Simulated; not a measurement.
# SiH₃ (doublet): one geometry, many settings at distance Si1–H4 = 1.170 Å

What do other methods and options give for SiH₃ (doublet) at this geometry, and how long do they take?

Program: an electronic-structure code, Gaussian basis. Level of theory: the settings change from run to run. These are calculated values, not measurements.

17 further runs of the same task are left out: 12 that didn't finish, 5 set aside as unsound or not needed.

## (1) The system

The geometry derives from a PBE0/def2-TZVP stationary point (not a proven minimum). One bond is set to the value named and the two fragments are kept rigid.

4 atoms, charge 0, spin multiplicity 2.

Atoms are counted from 1 here; the program's logs count them from 0.

Bond lengths: Si1–H2 1.486 Å, Si1–H3 1.486 Å, Si1–H4 1.170 Å. Angles: H2–Si1–H3 111.3°, H2–Si1–H4 111.3°, H3–Si1–H4 111.3°.

Coordinates:

```
Si   -0.0047   -0.0086   -0.0406
H     1.4105    0.0061    0.4122
H    -0.7259    1.2115    0.4061
H    -0.5534   -0.9792    0.3139
```

## (2) BCCD(T)/6-31G

File in.yaml:

```yaml
crystal:
  periodic: [false, false, false]
  atoms:
    - {symbol: Si, position_ang: [-0.004712, -0.008556, -0.040635]}
    - {symbol: H, position_ang: [1.410546, 0.006098, 0.412220]}
    - {symbol: H, position_ang: [-0.725859, 1.211524, 0.406132]}
    - {symbol: H, position_ang: [-0.553391, -0.979203, 0.313901]}
basis:
  gaussian: {orbitals: 6-31G}
magnetization: {spin_polarized: false, initial_magnetization: 1}
hamiltonian: {xc: {name: PBE}}
correlation: {method: bccd_t, electrons: all}
scf: {omitted_lower_state_checks: [cluster_reference]}
```

The run is started by

```sh
$ dft run in.yaml --threads 1 --pin off --events-out ev --progress --plain --max-ram 2393MiB
```

The log of the run:

```text
Functional definition: PBE
  name "PBE"
  cite "Perdew, Burke & Ernzerhof, Phys. Rev. Lett. 77, 3865 (1996) doi:10.1103/PhysRevLett.77.3865"
  parent pbe
  parameter kappa = 0.804
  parameter beta = 0.06672455060314922
  exchange = pbe_x(kappa = kappa, mu = beta*pi^2/3)
  correlation = pbe_c(beta = beta)
these checks for a lower state are left out or cut short: cluster_reference
236 factors; integrals over basis functions are off by at most 1.8e-4 eV
mean field evaluation 1: about -7917.0755 eV, gradient 1.0e1 eV
mean field evaluation 2: about -7917.0690 eV, gradient 1.0e1 eV
mean field evaluation 4: about -7917.5116 eV, gradient 8.9e-1 eV
mean field evaluation 8: about -7917.5152 eV, gradient 2.1e-3 eV
mean field -7917.51517021 eV, -290.9633158206 hartree, gradient 7.1e-6 eV, S^2 0.750000; 0 other end points of the search recorded, 0 dependent functions left out
reference -7904.92334576 eV, -290.5005748072 hartree; 9, 8 occupied and 10, 11 virtual orbitals, 236 factors
second order -1.42393137 eV of doubles, -0.17722194 eV of singles
cycle   1  -1.92163539 eV  change   -3.3e-1 eV  update   4.4e-2
cycle   2  -2.06156551 eV  change   -1.4e-1 eV  update   1.7e-2
cycle   3  -2.06950914 eV  change   -7.9e-3 eV  update   5.0e-3
cycle   4  -2.07054735 eV  change   -1.0e-3 eV  update   1.7e-3
cycle   5  -2.07027976 eV  change    2.7e-4 eV  update   6.1e-4
cycle   6  -2.07032238 eV  change   -4.3e-5 eV  update   1.7e-4
cycle   7  -2.07039051 eV  change   -6.8e-5 eV  update   5.0e-5
cycle   8  -2.07039562 eV  change   -5.1e-6 eV  update   1.7e-5
perturbative correction -0.02042253 eV, -0.0007505140 hartree
Total energy: -7907.01416391 eV, -290.5774109569 hartree
Checks for a lower state left out: cluster_reference
```

Run time: 0.87 s. Hardware: 1 thread of Arm Neoverse V1, shared host.

From the report: correlation -2.0908 eV; largest double amplitude 0.04.

## (3) NEVPT4(SD)(3,8)/6-31G

in.yaml, as its differences from that of step 2:

```diff
@@ -10,4 +10,3 @@
 magnetization: {spin_polarized: false, initial_magnetization: 1}
-hamiltonian: {xc: {name: PBE}}
-correlation: {method: bccd_t, electrons: all}
-scf: {omitted_lower_state_checks: [cluster_reference]}
+correlation: {method: fic_nevpt4_sd, electrons: valence, active_space: {window: {electrons: 3, orbitals: 8}}}
+accuracy: high
```

Launched as before.

The log of the run:

```text
Functional definition: HF
  name "HF"
  cite "Fock, Z. Phys. 61, 126 (1930) doi:10.1007/BF01340294"
  parent pbe
  exchange = exact_x
  correlation = 0
414 factors; integrals over basis functions are off by at most 3.3e-9 eV
mean field evaluation 1: about -7904.7610 eV, gradient 7.2e0 eV
mean field evaluation 2: about -7904.7639 eV, gradient 7.2e0 eV
mean field evaluation 4: about -7905.1176 eV, gradient 2.1e-1 eV
mean field evaluation 8: about -7905.1181 eV, gradient 1.0e-4 eV
mean field -7905.11808919 eV, -290.5077314961 hartree, gradient 1.5e-8 eV, S^2 0.750000; 0 other end points of the search recorded, 0 dependent functions left out
reference -7905.11808919 eV, -290.5077314961 hartree; 9, 8 occupied and 10, 11 virtual orbitals, 414 factors
state -7905.69289410 eV, -290.5288551871 hartree
state -7905.69289410 eV, -290.5288551871 hartree; corrected -7906.88574972 eV, -290.5726918226 hartree
Total energy: -7906.88574972 eV, -290.5726918226 hartree
```

Run time: 1.8 s. Hardware: 1 thread of Arm Neoverse V1, shared host; peak memory 0.25 GiB.

From the report: 224 determinants; active occupations 1.97, 1.00, 0.02, 0.00, 0.00, 0.00, 0.00, 0.00.

## (4) CISD/aug-cc-pVDZ

in.yaml, as its differences from that of step 3:

```diff
@@ -8,5 +8,4 @@
 basis:
-  gaussian: {orbitals: 6-31G}
+  gaussian: {orbitals: aug-cc-pVDZ}
 magnetization: {spin_polarized: false, initial_magnetization: 1}
-correlation: {method: fic_nevpt4_sd, electrons: valence, active_space: {window: {electrons: 3, orbitals: 8}}}
-accuracy: high
+correlation: {active_space: {ras: {orbitals: [8, 1, 45], electrons: 17, max_holes: 2, max_particles: 2}, fixed_orbitals: true}}
```

The command is unchanged.

The log of the run:

```text
Functional definition: HF
  name "HF"
  cite "Fock, Z. Phys. 61, 126 (1930) doi:10.1007/BF01340294"
  parent pbe
  exchange = exact_x
  correlation = 0
529 factors; integrals over basis functions are off by at most 8.4e-4 eV
mean field evaluation 1: about -7906.0892 eV, gradient 8.9e0 eV
mean field evaluation 2: about -7906.0892 eV, gradient 8.9e0 eV
mean field evaluation 4: about -7906.7607 eV, gradient 5.3e-1 eV
mean field evaluation 8: about -7906.7659 eV, gradient 3.8e-4 eV
mean field -7906.76588578 eV, -290.5682869040 hartree, gradient 1.0e-6 eV, S^2 0.750000; 0 other end points of the search recorded, 0 dependent functions left out
reference -7906.76588578 eV, -290.5682869040 hartree; 9, 8 occupied and 45, 46 virtual orbitals, 529 factors
state -7910.31947605 eV, -290.6988789375 hartree
Total energy: -7910.31947605 eV, -290.6988789375 hartree
```


From the report: 169,415 determinants.

## (5) The runs in one table

```csv
level,correlated,functions,energy (eV),time
BCCD(T)/6-31G (on PBE orbitals),all,19,-7907.0142,0.87 s
"NEVPT4(SD)(3,8)/6-31G",valence,19,-7906.8857,1.8 s
CISD/aug-cc-pVDZ,all,54,-7910.3195,13 s
```

## (6) What came out

```
quantity                                    value
    runs                                        3
quickest  BCCD(T)/6-31G (on PBE orbitals), 0.87 s
 slowest                   CISD/aug-cc-pVDZ, 13 s
```

Total energies in different bases, with other cores or another treatment of relativity can't be set against each other. CISD/aug-cc-pVDZ took 14 times as long as BCCD(T)/6-31G (on PBE orbitals); the jobs differ in more than the method.
